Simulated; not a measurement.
# AlHO (singlet): correlated methods under varied settings at distance Al1–H3 = 2.134 Å, part 2 of 2

Gaussian basis; the settings change from run to run. Earlier steps stand in the parts before.

## Step 7: BCCD(T) on UHF/6-31G

in.yaml

```yaml
crystal:
  periodic: [false, false, false]
  atoms:
    - {symbol: Al, position_ang: [0.000000, 0.000000, -0.180084]}
    - {symbol: O, position_ang: [0.000000, 0.000000, -1.773832]}
    - {symbol: H, position_ang: [0.000000, 0.000000, 1.953916]}
basis:
  gaussian: {orbitals: 6-31G}
magnetization: {spin_polarized: true, initial_magnetization: 0}
correlation: {method: bccd_t, electrons: outside_noble_gas}
output: {forces: true}
```

Launch:

```
$ dft run in.yaml --threads 1 --pin off --events-out ev --progress --plain --max-ram 2393MiB
```

The program printed:

```text
Functional definition: HF
  name "HF"
  cite "Fock, Z. Phys. 61, 126 (1930) doi:10.1007/BF01340294"
  parent pbe
  exchange = exact_x
  correlation = 0
248 factors; integrals over basis functions are off by at most 1.1e-4 eV
mean field evaluation 1: about -8624.4859 eV, gradient 3.7e1 eV
mean field evaluation 2: about -8624.4903 eV, gradient 3.7e1 eV
mean field evaluation 4: about -8631.2825 eV, gradient 2.8e0 eV
mean field evaluation 8: about -8631.3833 eV, gradient 1.7e-3 eV
mean field evaluation 16: about -8631.4083 eV, gradient 3.8e-2 eV
mean field evaluation 32: about -8631.3833 eV, gradient 6.2e-3 eV
mean field evaluation 64: about -8630.5471 eV, gradient 3.9e-4 eV
mean field evaluation 96: about -8630.7088 eV, gradient 5.2e0 eV
mean field evaluation 128: about -8631.1202 eV, gradient 9.5e-1 eV
mean field evaluation 160: about -8631.0267 eV, gradient 3.1e0 eV
mean field evaluation 192: about -8630.5406 eV, gradient 4.0e-1 eV
mean field evaluation 224: about -8628.8895 eV, gradient 2.5e-1 eV
mean field evaluation 256: about -8627.7322 eV, gradient 2.9e0 eV
mean field evaluation 288: about -8625.7764 eV, gradient 8.7e-1 eV
mean field evaluation 320: about -8629.2210 eV, gradient 4.9e0 eV
mean field evaluation 352: about -8625.8034 eV, gradient 4.2e-2 eV
mean field evaluation 384: about -8627.4350 eV, gradient 1.5e0 eV
mean field evaluation 416: about -8628.6425 eV, gradient 1.2e0 eV
mean field evaluation 448: about -8627.3077 eV, gradient 8.5e0 eV
mean field evaluation 480: about -8625.1852 eV, gradient 7.3e-4 eV
mean field evaluation 512: about -8627.4393 eV, gradient 1.6e0 eV
mean field evaluation 544: about -8625.5256 eV, gradient 6.5e-4 eV
mean field evaluation 576: about -8623.7898 eV, gradient 2.2e-2 eV
mean field evaluation 608: about -8623.5810 eV, gradient 1.5e-2 eV
mean field evaluation 640: about -8626.8832 eV, gradient 7.1e0 eV
mean field evaluation 672: about -8625.8056 eV, gradient 1.6e-1 eV
mean field evaluation 704: about -8630.5471 eV, gradient 1.5e-2 eV
mean field evaluation 736: about -8626.4068 eV, gradient 2.0e1 eV
mean field evaluation 768: about -8628.8812 eV, gradient 2.0e-1 eV
mean field evaluation 800: about -8624.7224 eV, gradient 2.4e1 eV
mean field evaluation 832: about -8631.4084 eV, gradient 7.6e-3 eV
mean field evaluation 864: about -8629.5842 eV, gradient 1.2e1 eV
mean field evaluation 896: about -8628.2980 eV, gradient 7.2e-1 eV
mean field evaluation 928: about -8628.1321 eV, gradient 1.0e0 eV
mean field evaluation 960: about -8628.8789 eV, gradient 3.6e-1 eV
mean field evaluation 992: about -8628.2001 eV, gradient 7.4e-1 eV
mean field evaluation 1024: about -8629.4056 eV, gradient 7.6e0 eV
mean field evaluation 1056: about -8630.5402 eV, gradient 5.4e-2 eV
mean field -8631.40846958 eV, -317.1984106781 hartree, gradient 2.6e-6 eV, S^2 0.204390; 16 other end points of the search recorded, 0 dependent functions left out
determinant -8631.40846958 eV, -317.1984106781 hartree, with singles and doubles -8636.88916103 eV, -317.3998223742 hartree
determinant -8630.54712356 eV, -317.1667567957 hartree, with singles and doubles -8634.15035087 eV, -317.2991729572 hartree
determinant -8628.88323539 eV, -317.1056100334 hartree, with singles and doubles -8632.30736224 eV, -317.2314443741 hartree
6 core orbitals not correlated: weight in the atoms' cores, before any rotation towards them, 1.000 or more for the frozen orbitals, at most 0.000 for the correlated occupied ones
reference -8631.40846958 eV, -317.1984106781 hartree; 5, 5 occupied and 13, 13 virtual orbitals, 248 factors
second order -5.38762751 eV of doubles, -0.00000000 eV of singles
cycle   1  -5.36336642 eV  change    1.2e-1 eV  update   6.2e-2
cycle   2  -5.44401833 eV  change   -8.1e-2 eV  update   3.0e-2
cycle   3  -5.44024130 eV  change    3.8e-3 eV  update   1.8e-2
cycle   4  -5.45679234 eV  change   -1.7e-2 eV  update   1.3e-2
cycle   5  -5.44428491 eV  change    1.3e-2 eV  update   9.2e-3
cycle   6  -5.45402322 eV  change   -9.7e-3 eV  update   3.2e-3
cycle   7  -5.44588435 eV  change    8.1e-3 eV  update   2.3e-3
cycle   8  -5.44623039 eV  change   -3.5e-4 eV  update   8.6e-4
cycle   9  -5.44596020 eV  change    2.7e-4 eV  update   4.9e-4
cycle  10  -5.44589294 eV  change    6.7e-5 eV  update   3.1e-4
cycle  11  -5.44584249 eV  change    5.0e-5 eV  update   1.4e-4
cycle  12  -5.44587754 eV  change   -3.5e-5 eV  update   4.6e-5
cycle  13  -5.44585505 eV  change    2.2e-5 eV  update   2.5e-5
cycle  14  -5.44586453 eV  change   -9.5e-6 eV  update   1.7e-5
cycle  15  -5.44586335 eV  change    1.2e-6 eV  update   1.0e-5
cycle  16  -5.44586127 eV  change    2.1e-6 eV  update   6.4e-6
cycle  17  -5.44586452 eV  change   -3.3e-6 eV  update   3.6e-6
cycle  18  -5.44586209 eV  change    2.4e-6 eV  update   2.1e-6
cycle  19  -5.44586332 eV  change   -1.2e-6 eV  update   1.1e-6
cycle  20  -5.44586213 eV  change    1.2e-6 eV  update   6.3e-7
cycle  21  -5.44586204 eV  change    9.1e-8 eV  update   3.5e-7
perturbative correction -0.46239536 eV, -0.0169927159 hartree
the calculation of the forces begins
Total energy: -8637.31672697 eV, -317.4155351326 hartree
Atom 0 at     0.000000     0.000000    -0.180084 Å, force     0.000000    -0.000000     6.210203 eV/Å
Atom 1 at     0.000000     0.000000    -1.773832 Å, force     0.000000     0.000000    -3.919721 eV/Å
Atom 2 at     0.000000     0.000000     1.953916 Å, force    -0.000000    -0.000000    -2.290482 eV/Å
Dipole moment:    -0.000000     0.000000     0.726154 e Å
```

Wall time 2.7 s (1 thread of Arm Neoverse V1, shared host).

From the report: ⟨S²⟩ of the determinant 0.204 (pure singlet: 0.00); correlation -5.9083 eV; largest double amplitude 0.16.

## Step 8: HF/STO-3G

in.yaml

```yaml
crystal:
  periodic: [false, false, false]
  atoms:
    - {symbol: Al, position_ang: [0.000000, 0.000000, -0.180084]}
    - {symbol: O, position_ang: [0.000000, 0.000000, -1.773832]}
    - {symbol: H, position_ang: [0.000000, 0.000000, 1.953916]}
basis:
  gaussian: {orbitals: STO-3G}
magnetization: {spin_polarized: false}
hamiltonian: {xc: hf}
accuracy: high
scf: {lower_state_search: full}
output: {orbitals: {seedname: orbitals}}
```

The command is unchanged.

The program printed:

```text
Functional definition: HF
  name "HF"
  cite "Fock, Z. Phys. 61, 126 (1930) doi:10.1007/BF01340294"
  parent pbe
  exchange = exact_x
  correlation = 0
242 factors; integrals over basis functions are off by at most 2.4e-8 eV
mean field evaluation 1: about -8516.8228 eV, gradient 3.7e1 eV
mean field evaluation 2: about -8516.8240 eV, gradient 3.7e1 eV
mean field evaluation 4: about -8523.3610 eV, gradient 5.1e0 eV
mean field evaluation 8: about -8523.4815 eV, gradient 1.2e-1 eV
mean field -8523.48179137 eV, -313.2321784095 hartree, gradient 8.4e-9 eV, S^2 0.000000; 0 other end points of the search recorded, 0 dependent functions left out
reference -8523.48179137 eV, -313.2321784095 hartree; 11, 11 occupied and 4, 4 virtual orbitals, 242 factors
Total energy: -8523.48179137 eV, -313.2321784095 hartree
```

Run time: 0.09 s. Hardware: 1 thread of Arm Neoverse V1, shared host.

## Step 9: CCSD on RHF/pcseg-2

in.yaml: that of step 8 with these lines changed.

```diff
@@ -7,7 +7,4 @@
 basis:
-  gaussian: {orbitals: STO-3G}
+  gaussian: {orbitals: pcseg-2}
 magnetization: {spin_polarized: false}
-hamiltonian: {xc: hf}
-accuracy: high
-scf: {lower_state_search: full}
-output: {orbitals: {seedname: orbitals}}
+correlation: {method: ccsd, electrons: outside_noble_gas}
```

Launched as before.

The program printed:

```text
Functional definition: HF
  name "HF"
  cite "Fock, Z. Phys. 61, 126 (1930) doi:10.1007/BF01340294"
  parent pbe
  exchange = exact_x
  correlation = 0
479 factors; integrals over basis functions are off by at most 1.8e-3 eV
mean field evaluation 1: about -8627.2089 eV, gradient 5.6e1 eV
mean field evaluation 2: about -8627.2095 eV, gradient 5.6e1 eV
mean field evaluation 4: about -8634.1458 eV, gradient 6.4e0 eV
mean field evaluation 8: about -8634.3089 eV, gradient 1.5e-1 eV
mean field evaluation 16: about -8634.2937 eV, gradient 1.1e0 eV
mean field -8634.30922978 eV, -317.3050116493 hartree, gradient 5.3e-6 eV, S^2 0.000000; 0 other end points of the search recorded, 0 dependent functions left out; unrestricted orbitals would lower it
6 core orbitals not correlated: weight in the atoms' cores, before any rotation towards them, 1.000 or more for the frozen orbitals, at most 0.000 for the correlated occupied ones
reference -8634.30922978 eV, -317.3050116493 hartree; 5, 5 occupied and 67, 67 virtual orbitals, 479 factors
second order -8.88694819 eV of doubles, -0.00000000 eV of singles
cycle   1  -8.32476567 eV  change    5.6e-1 eV  update   1.6e-1
cycle   2  -8.73475846 eV  change   -4.1e-1 eV  update   8.9e-2
cycle   3  -8.91806349 eV  change   -1.8e-1 eV  update   3.6e-2
cycle   4  -8.90823748 eV  change    9.8e-3 eV  update   1.1e-2
cycle   5  -8.90036776 eV  change    7.9e-3 eV  update   3.4e-3
cycle   6  -8.90233662 eV  change   -2.0e-3 eV  update   1.7e-3
cycle   7  -8.90198411 eV  change    3.5e-4 eV  update   5.7e-4
cycle   8  -8.90160029 eV  change    3.8e-4 eV  update   2.0e-4
cycle   9  -8.90166202 eV  change   -6.2e-5 eV  update   9.9e-5
cycle  10  -8.90166951 eV  change   -7.5e-6 eV  update   5.4e-5
cycle  11  -8.90163401 eV  change    3.5e-5 eV  update   2.7e-5
cycle  12  -8.90164014 eV  change   -6.1e-6 eV  update   1.2e-5
WARN: the results are in doubt because among natural orbitals full CI differs from the method by -0.118 eV
Total energy: -8643.21086992 eV, -317.6321408906 hartree
In doubt: among natural orbitals full CI differs from the method by -0.118 eV
```

Run time: 1.2 s. Hardware: 1 thread of Arm Neoverse V1, shared host.

From the report: correlation -8.9016 eV; T1 0.032; largest double amplitude 0.11. Mind the lines of doubt at the end of the log.

## Step 10: MRCISD+Q(4,5)/6-31G

in.yaml: that of step 9 with these lines changed.

```diff
@@ -7,4 +7,3 @@
 basis:
-  gaussian: {orbitals: pcseg-2}
-magnetization: {spin_polarized: false}
-correlation: {method: ccsd, electrons: outside_noble_gas}
+  gaussian: {orbitals: 6-31G}
+correlation: {method: fic_mrcisd_q, electrons: valence, active_space: {window: {electrons: 4, orbitals: 5}}}
```

Launched as before.

The program printed:

```text
Functional definition: HF
  name "HF"
  cite "Fock, Z. Phys. 61, 126 (1930) doi:10.1007/BF01340294"
  parent pbe
  exchange = exact_x
  correlation = 0
248 factors; integrals over basis functions are off by at most 1.1e-4 eV
mean field evaluation 1: about -8624.4859 eV, gradient 5.2e1 eV
mean field evaluation 2: about -8624.4903 eV, gradient 5.2e1 eV
mean field evaluation 4: about -8631.2825 eV, gradient 4.0e0 eV
mean field evaluation 8: about -8631.3833 eV, gradient 2.4e-3 eV
mean field -8631.38327918 eV, -317.1974849480 hartree, gradient 2.7e-6 eV, S^2 0.000000; 0 other end points of the search recorded, 0 dependent functions left out; unrestricted orbitals would lower it
reference -8631.38327918 eV, -317.1974849480 hartree; 11, 11 occupied and 13, 13 virtual orbitals, 248 factors
state -8633.35873008 eV, -317.2700814299 hartree
contracted CI cycle   1: correlation 0.00000000 eV, 0.0000000000 hartree, residual 1.53e1 eV
contracted CI cycle   2: correlation -3.11686463 eV, -0.1145426626 hartree, residual 3.64e0 eV
contracted CI cycle   3: correlation -3.44889801 eV, -0.1267446640 hartree, residual 1.91e0 eV
contracted CI cycle   4: correlation -3.53310166 eV, -0.1298390911 hartree, residual 8.66e-1 eV
contracted CI cycle   5: correlation -3.55001253 eV, -0.1304605543 hartree, residual 3.89e-1 eV
contracted CI cycle   6: correlation -3.55332390 eV, -0.1305822448 hartree, residual 1.84e-1 eV
contracted CI cycle   7: correlation -3.55418420 eV, -0.1306138603 hartree, residual 9.39e-2 eV
contracted CI cycle   8: correlation -3.55438728 eV, -0.1306213233 hartree, residual 5.02e-2 eV
contracted CI cycle   9: correlation -3.55444754 eV, -0.1306235377 hartree, residual 2.72e-2 eV
contracted CI cycle  10: correlation -3.55446417 eV, -0.1306241491 hartree, residual 1.58e-2 eV
contracted CI cycle  11: correlation -3.55446969 eV, -0.1306243516 hartree, residual 8.57e-3 eV
contracted CI cycle  12: correlation -3.55447147 eV, -0.1306244172 hartree, residual 4.40e-3 eV
contracted CI cycle  13: correlation -3.55447200 eV, -0.1306244368 hartree, residual 2.65e-3 eV
contracted CI cycle  14: correlation -3.55447219 eV, -0.1306244436 hartree, residual 1.41e-3 eV
state -8633.35873008 eV, -317.2700814299 hartree; corrected -8637.29551023 eV, -317.4147554318 hartree
Total energy: -8637.29551023 eV, -317.4147554318 hartree
```

It took 2.5 s on 1 thread of Arm Neoverse V1, shared host.

From the report: 100 determinants; active occupations 1.94, 1.94, 0.06, 0.06, 0.00.

## Step 11: The runs in one table

Where basis and cores are those of an earlier FCI/6-31G run (-8637.3518 eV), and the state is the same kind, the miss against it is given. † marks a result that the program doubts.

```
                                           level         correlated  functions  energy (eV)  from FCI (meV)    time
                    CCSD/6-31G (on PBE orbitals)  outside noble gas         24   -8636.7569           594.9  0.42 s
                           BCCD(T) on RHF/STO-3G  outside noble gas         15   -8528.3471                  0.33 s
                        CCSDT(Q)/B on RHF/6-31G*            valence         36   -8640.4570                   4.5 s
CASSCF(4,7)/6-31G (excited root 3 of an average)                            24   -8628.7855                   4.7 s
                CCSDT/6-31G (on r2SCAN orbitals)                all         24   -8637.3825                    10 s
                            BCCD(T) on UHF/6-31G  outside noble gas         24   -8637.3167            35.0   2.7 s
                                       HF/STO-3G                            15   -8523.4818                  0.09 s
                           CCSD on RHF/pcseg-2 †  outside noble gas         78   -8643.2109                   1.2 s
                             MRCISD+Q(4,5)/6-31G            valence         24   -8637.2955                   2.5 s
```

## Step 12: What came out

This closing draws on all 2 parts.

| quantity | value |
| --- | --- |
| runs | 9 |
| quickest | HF/STO-3G, 0.09 s |
| slowest | CCSDT/6-31G (on r2SCAN orbitals), 10 s |

What this shows: Total energies in different bases, with other cores or another treatment of relativity can't be set against each other. CCSDT/6-31G (on r2SCAN orbitals) took 111 times as long as HF/STO-3G; the jobs differ in more than the method. Among the correlated runs with a miss given, it spans +35 to +595 meV. Cores frozen from Kohn-Sham orbitals shift the total energy.
